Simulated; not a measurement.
**AlH3F (doublet): one geometry, many settings at distance Al1–H4 along a hydrogen transfer = 1.994 Å**

Aim: run AlH3F (doublet) at one geometry under a spread of methods and options, and see what each costs and gives.

Computed with an electronic-structure code, Gaussian basis. Level: the settings change from run to run.

17 further runs of the same task are left out: 9 for a known fault of the program, 1 for a mislabelled method, 7 that didn't finish.

**1. The geometry**

The geometry derives from fragments relaxed apart (PBE0/def2-TZVP) and kept rigid, so it is no stationary point. A hydrogen atom is moved between rigid fragments.

5 atoms, charge 0, spin multiplicity 2.

Atoms are counted from 1 here; the program's logs count them from 0.

Bond lengths: Al1–H2 1.586 Å, Al1–H3 1.586 Å. Angles: H2–Al1–H3 120.0°.

Coordinates:

```xyz
5
charge 0, multiplicity 2
Al   -1.2490    0.0000    0.0000
H    -2.0419    1.3734    0.0000
H    -2.0419   -1.3734    0.0000
H     0.7450    0.0000    0.0000
F     1.9510    0.0000    0.0000
```

**2. CASSCF(5,3)/cc-pVDZ**

in.yaml

```yaml
crystal:
  periodic: [false, false, false]
  atoms:
    - {symbol: Al, position_ang: [-1.249012, 0.000000, 0.000000]}
    - {symbol: H, position_ang: [-2.041936, 1.373384, 0.000000]}
    - {symbol: H, position_ang: [-2.041936, -1.373384, 0.000000]}
    - {symbol: H, position_ang: [0.744988, 0.000000, 0.000000]}
    - {symbol: F, position_ang: [1.950988, 0.000000, 0.000000]}
basis:
  gaussian: {orbitals: cc-pVDZ}
magnetization: {spin_polarized: false, initial_magnetization: 1}
correlation: {active_space: {window: {electrons: 5, orbitals: 3}}}
scf: {lower_state_search: light}
output: {forces: true}
```

Run with:

```
$ dft run in.yaml --threads 1 --pin off --events-out ev --progress --plain --max-ram 2393MiB
```

What it wrote:

```text
Functional definition: HF
  name "HF"
  cite "Fock, Z. Phys. 61, 126 (1930) doi:10.1007/BF01340294"
  parent pbe
  exchange = exact_x
  correlation = 0
435 factors; integrals over basis functions are off by at most 1.7e-3 eV
mean field evaluation 1: about -9330.9399 eV, gradient 2.8e1 eV
mean field evaluation 2: about -9330.9581 eV, gradient 2.8e1 eV
mean field evaluation 4: about -9333.2114 eV, gradient 1.9e0 eV
mean field evaluation 8: about -9333.2496 eV, gradient 1.4e-1 eV
mean field evaluation 16: about -9326.3854 eV, gradient 4.0e1 eV
mean field evaluation 32: about -9330.3115 eV, gradient 2.4e-6 eV
mean field evaluation 64: about -9330.3113 eV, gradient 3.0e-1 eV
mean field -9333.24999995 eV, -342.9906111942 hartree, gradient 2.8e-6 eV, S^2 0.750000; 6 other end points of the search recorded, 0 dependent functions left out
reference -9333.24999995 eV, -342.9906111942 hartree; 13, 12 occupied and 34, 35 virtual orbitals, 435 factors
state -9333.24999995 eV, -342.9906111942 hartree
the calculation of the forces begins
Total energy: -9333.24999995 eV, -342.9906111942 hartree
Atom 0 at    -1.249012     0.000000     0.000000 Å, force    -0.579844    -0.000000    -0.000000 eV/Å
Atom 1 at    -2.041936     1.373384     0.000000 Å, force     0.202786     0.028181     0.000000 eV/Å
Atom 2 at    -2.041936    -1.373384     0.000000 Å, force     0.202786    -0.028181     0.000000 eV/Å
Atom 3 at     0.744988     0.000000     0.000000 Å, force     5.154912     0.000000     0.000000 eV/Å
Atom 4 at     1.950988     0.000000     0.000000 Å, force    -4.980639    -0.000000    -0.000000 eV/Å
Dipole moment:    -0.754257    -0.000000    -0.000000 e Å
```

It took 2 s on 1 thread of Arm Neoverse V1, shared host.

From the report: 3 determinants; active occupations 2.00, 2.00, 1.00. With so small a space the active step adds no correlation: the energy is the mean field's.

**3. HF/def2-mTZVP**

in.yaml, as its differences from that of step 2:

```diff
@@ -9,6 +9,6 @@
 basis:
-  gaussian: {orbitals: cc-pVDZ}
-magnetization: {spin_polarized: false, initial_magnetization: 1}
-correlation: {active_space: {window: {electrons: 5, orbitals: 3}}}
-scf: {lower_state_search: light}
-output: {forces: true}
+  gaussian: {orbitals: def2-mTZVP}
+magnetization: {spin_polarized: true, initial_magnetization: 1}
+hamiltonian: {xc: hf}
+accuracy: high
+output: {forces: true, orbitals: {seedname: orbitals}}
```

Same command.

What it wrote:

```text
Functional definition: HF
  name "HF"
  cite "Fock, Z. Phys. 61, 126 (1930) doi:10.1007/BF01340294"
  parent pbe
  exchange = exact_x
  correlation = 0
871 factors; integrals over basis functions are off by at most 9.2e-9 eV
mean field evaluation 1: about -9331.9860 eV, gradient 2.2e1 eV
mean field evaluation 2: about -9331.9865 eV, gradient 2.2e1 eV
mean field evaluation 4: about -9334.3159 eV, gradient 2.2e0 eV
mean field evaluation 8: about -9334.4313 eV, gradient 1.6e-1 eV
mean field evaluation 16: about -9334.4320 eV, gradient 1.9e-8 eV
mean field -9334.43204540 eV, -343.0340505630 hartree, gradient 1.9e-8 eV, S^2 0.780864; 0 other end points of the search recorded, 0 dependent functions left out
the calculation of the forces begins
reference -9334.43204540 eV, -343.0340505630 hartree; 13, 12 occupied and 37, 38 virtual orbitals, 871 factors
Total energy: -9334.43204540 eV, -343.0340505630 hartree
Atom 0 at    -1.249012     0.000000     0.000000 Å, force    -0.355121     0.000000     0.000000 eV/Å
Atom 1 at    -2.041936     1.373384     0.000000 Å, force     0.239609    -0.075481    -0.000000 eV/Å
Atom 2 at    -2.041936    -1.373384     0.000000 Å, force     0.239609     0.075481    -0.000000 eV/Å
Atom 3 at     0.744988     0.000000     0.000000 Å, force     3.749634     0.000000    -0.000000 eV/Å
Atom 4 at     1.950988     0.000000     0.000000 Å, force    -3.873730    -0.000000     0.000000 eV/Å
Dipole moment:    -0.736391    -0.000000     0.000000 e Å
```

Wall time 0.9 s (1 thread of Arm Neoverse V1, shared host).

From the report: ⟨S²⟩ of the determinant 0.781 (pure doublet: 0.75).

**4. CISD/cc-pVDZ**

in.yaml, as its differences from that of step 3:

```diff
@@ -9,6 +9,6 @@
 basis:
-  gaussian: {orbitals: def2-mTZVP}
-magnetization: {spin_polarized: true, initial_magnetization: 1}
-hamiltonian: {xc: hf}
+  gaussian: {orbitals: cc-pVDZ}
+magnetization: {spin_polarized: false, initial_magnetization: 1}
+correlation: {active_space: {ras: {orbitals: [6, 1, 34], electrons: 13, max_holes: 2, max_particles: 2}, fixed_orbitals: true}}
 accuracy: high
-output: {forces: true, orbitals: {seedname: orbitals}}
+output: {forces: true}
```

The command is unchanged.

What it wrote:

```text
Functional definition: HF
  name "HF"
  cite "Fock, Z. Phys. 61, 126 (1930) doi:10.1007/BF01340294"
  parent pbe
  exchange = exact_x
  correlation = 0
932 factors; integrals over basis functions are off by at most 6.2e-8 eV
mean field evaluation 1: about -9330.9392 eV, gradient 2.8e1 eV
mean field evaluation 2: about -9330.9571 eV, gradient 2.8e1 eV
mean field evaluation 4: about -9333.2120 eV, gradient 1.9e0 eV
mean field evaluation 8: about -9333.2497 eV, gradient 1.3e-1 eV
mean field evaluation 16: about -9333.2501 eV, gradient 3.1e-8 eV
mean field evaluation 32: about -9330.2428 eV, gradient 3.6e0 eV
mean field evaluation 64: about -9330.3074 eV, gradient 2.6e-4 eV
mean field -9333.25006738 eV, -342.9906136722 hartree, gradient 3.1e-8 eV, S^2 0.750000; 6 other end points of the search recorded, 0 dependent functions left out
reference -9333.25006738 eV, -342.9906136722 hartree; 13, 12 occupied and 34, 35 virtual orbitals, 932 factors
state -9340.76519558 eV, -343.2667895395 hartree
the calculation of the forces begins
Total energy: -9340.76519558 eV, -343.2667895395 hartree
Atom 0 at    -1.249012     0.000000     0.000000 Å, force    -0.297256    -0.000000    -0.000000 eV/Å
Atom 1 at    -2.041936     1.373384     0.000000 Å, force     0.171221     0.029070     0.000000 eV/Å
Atom 2 at    -2.041936    -1.373384     0.000000 Å, force     0.171221    -0.029070    -0.000000 eV/Å
Atom 3 at     0.744988     0.000000     0.000000 Å, force     4.344140     0.000000     0.000000 eV/Å
Atom 4 at     1.950988     0.000000     0.000000 Å, force    -4.389325    -0.000000    -0.000000 eV/Å
Dipole moment:    -0.656346    -0.000000     0.000000 e Å
```

Wall time 8 s (1 thread of Arm Neoverse V1, shared host).

From the report: 29,323 determinants.

**5. CCSD(T) on ROHF/def2-mTZVP**

in.yaml, as its differences from that of step 4:

```diff
@@ -9,6 +9,6 @@
 basis:
-  gaussian: {orbitals: cc-pVDZ}
+  gaussian: {orbitals: def2-mTZVP}
 magnetization: {spin_polarized: false, initial_magnetization: 1}
-correlation: {active_space: {ras: {orbitals: [6, 1, 34], electrons: 13, max_holes: 2, max_particles: 2}, fixed_orbitals: true}}
-accuracy: high
-output: {forces: true}
+hamiltonian: {pseudopotentials: {relativity: none}}
+correlation: {method: ccsd_t, electrons: outside_noble_gas}
+scf: {lower_state_search: full}
```

The command is unchanged.

What it wrote:

```text
Functional definition: HF
  name "HF"
  cite "Fock, Z. Phys. 61, 126 (1930) doi:10.1007/BF01340294"
  parent pbe
  exchange = exact_x
  correlation = 0
449 factors; integrals over basis functions are off by at most 1.3e-3 eV
mean field evaluation 1: about -9331.8750 eV, gradient 3.0e1 eV
mean field evaluation 2: about -9331.8759 eV, gradient 3.0e1 eV
mean field evaluation 4: about -9334.2423 eV, gradient 2.1e0 eV
mean field evaluation 8: about -9334.2781 eV, gradient 1.5e-1 eV
mean field evaluation 16: about -9334.2749 eV, gradient 4.8e-1 eV
mean field evaluation 32: about -9334.2754 eV, gradient 5.5e-1 eV
mean field evaluation 64: about -9334.2785 eV, gradient 5.5e-6 eV
mean field evaluation 96: about -9334.2785 eV, gradient 5.0e-4 eV
mean field evaluation 128: about -9331.2121 eV, gradient 3.4e-2 eV
mean field -9334.27846010 eV, -343.0284064077 hartree, gradient 4.9e-6 eV, S^2 0.750000; 8 other end points of the search recorded, 0 dependent functions left out
mean field evaluation 160: about -9331.9851 eV, gradient 2.2e1 eV
determinant -9334.27846010 eV, -343.0284064077 hartree, with singles and doubles -9341.90150077 eV, -343.3085479852 hartree
determinant -9331.21208970 eV, -342.9157193737 hartree, with singles and doubles -9337.67015478 eV, -343.1530488880 hartree
determinant -9330.92277918 eV, -342.9050874082 hartree, with singles and doubles -9339.10511601 eV, -343.2057827404 hartree
6 core orbitals not correlated: weight in the atoms' cores, before any rotation towards them, 1.000 or more for the frozen orbitals, at most 0.000 for the correlated occupied ones
reference -9334.27846010 eV, -343.0284064077 hartree; 7, 6 occupied and 37, 38 virtual orbitals, 449 factors
second order -7.20516612 eV of doubles, -0.05116296 eV of singles
cycle   1  -7.62381503 eV  change   -7.7e-4 eV  update   9.8e-4
cycle   2  -7.62371790 eV  change    9.7e-5 eV  update   5.8e-4
cycle   3  -7.62361902 eV  change    9.9e-5 eV  update   3.8e-4
cycle   4  -7.62372864 eV  change   -1.1e-4 eV  update   8.6e-5
cycle   5  -7.62388643 eV  change   -1.6e-4 eV  update   3.6e-5
cycle   6  -7.62390573 eV  change   -1.9e-5 eV  update   1.1e-5
cycle   7  -7.62391078 eV  change   -5.1e-6 eV  update   4.3e-6
perturbative correction -0.17717564 eV, -0.0065110848 hartree
Total energy: -9342.07954653 eV, -343.3150910461 hartree
```

It took 3.3 s on 1 thread of Arm Neoverse V1, shared host.

From the report: correlation -7.8011 eV; T1 0.020; largest double amplitude 0.04.

**6. BCCD(T) on UHF/def2-SVP**

in.yaml, as its differences from that of step 5:

```diff
@@ -9,6 +9,7 @@
 basis:
-  gaussian: {orbitals: def2-mTZVP}
-magnetization: {spin_polarized: false, initial_magnetization: 1}
+  gaussian: {orbitals: def2-SVP}
+magnetization: {spin_polarized: true, initial_magnetization: 1}
 hamiltonian: {pseudopotentials: {relativity: none}}
-correlation: {method: ccsd_t, electrons: outside_noble_gas}
-scf: {lower_state_search: full}
+correlation: {method: bccd_t, electrons: outside_noble_gas, diis_vectors: 12}
+accuracy: high
+scf: {lower_state_search: off}
```

Same command.

What it wrote:

```text
Functional definition: HF
  name "HF"
  cite "Fock, Z. Phys. 61, 126 (1930) doi:10.1007/BF01340294"
  parent pbe
  exchange = exact_x
  correlation = 0
these checks for a lower state are left out or cut short: stability, starts, cluster_reference, orbital_swaps, neighbouring_geometries, increment
861 factors; integrals over basis functions are off by at most 1.6e-8 eV
mean field evaluation 1: about -9326.4518 eV, gradient 2.1e1 eV
mean field evaluation 2: about -9326.4720 eV, gradient 2.1e1 eV
mean field evaluation 4: about -9328.7349 eV, gradient 2.2e0 eV
mean field evaluation 8: about -9328.8530 eV, gradient 3.4e-1 eV
mean field evaluation 16: about -9328.8578 eV, gradient 3.3e-6 eV
mean field -9328.85782143 eV, -342.8292016105 hartree, gradient 1.9e-8 eV, S^2 0.782510; 0 other end points of the search recorded, 0 dependent functions left out
6 core orbitals not correlated: weight in the atoms' cores, before any rotation towards them, 1.000 or more for the frozen orbitals, at most 0.000 for the correlated occupied ones
reference -9328.85782143 eV, -342.8292016105 hartree; 7, 6 occupied and 34, 35 virtual orbitals, 861 factors
second order -7.14928969 eV of doubles, -0.00000000 eV of singles
cycle   1  -7.53450890 eV  change   -3.9e-1 eV  update   7.0e-2
cycle   2  -7.78292506 eV  change   -2.5e-1 eV  update   2.9e-2
cycle   3  -7.85435473 eV  change   -7.1e-2 eV  update   1.8e-2
cycle   4  -7.84662300 eV  change    7.7e-3 eV  update   8.0e-3
cycle   5  -7.84247013 eV  change    4.2e-3 eV  update   3.6e-3
cycle   6  -7.84194087 eV  change    5.3e-4 eV  update   1.7e-3
cycle   7  -7.84155890 eV  change    3.8e-4 eV  update   8.2e-4
cycle   8  -7.84155813 eV  change    7.7e-7 eV  update   3.0e-4
cycle   9  -7.84164487 eV  change   -8.7e-5 eV  update   1.3e-4
cycle  10  -7.84166254 eV  change   -1.8e-5 eV  update   4.7e-5
cycle  11  -7.84164626 eV  change    1.6e-5 eV  update   1.6e-5
cycle  12  -7.84164068 eV  change    5.6e-6 eV  update   5.7e-6
cycle  13  -7.84164018 eV  change    5.0e-7 eV  update   2.5e-6
cycle  14  -7.84164000 eV  change    1.9e-7 eV  update   8.5e-7
cycle  15  -7.84163990 eV  change    1.0e-7 eV  update   3.6e-7
cycle  16  -7.84164001 eV  change   -1.1e-7 eV  update   1.8e-7
cycle  17  -7.84163992 eV  change    8.8e-8 eV  update   7.2e-8
cycle  18  -7.84163998 eV  change   -6.4e-8 eV  update   3.2e-8
cycle  19  -7.84164000 eV  change   -1.2e-8 eV  update   1.9e-8
cycle  20  -7.84164008 eV  change   -8.4e-8 eV  update   6.0e-8
cycle  21  -7.84164007 eV  change    1.4e-8 eV  update   1.9e-8
cycle  22  -7.84164007 eV  change  -2.0e-10 eV  update   5.9e-9
cycle  23  -7.84164007 eV  change   9.1e-10 eV  update   2.6e-9
cycle  24  -7.84164007 eV  change   9.3e-10 eV  update   1.0e-9
perturbative correction -0.12483832 eV, -0.0045877235 hartree
Total energy: -9336.82429981 eV, -343.1219642911 hartree
Checks for a lower state left out: stability, starts, cluster_reference, orbital_swaps, neighbouring_geometries, increment
```

Wall time 3.3 s (1 thread of Arm Neoverse V1, shared host).

From the report: ⟨S²⟩ of the determinant 0.783 (pure doublet: 0.75); correlation -7.9665 eV; largest double amplitude 0.04.

[end of part 1 of 2]
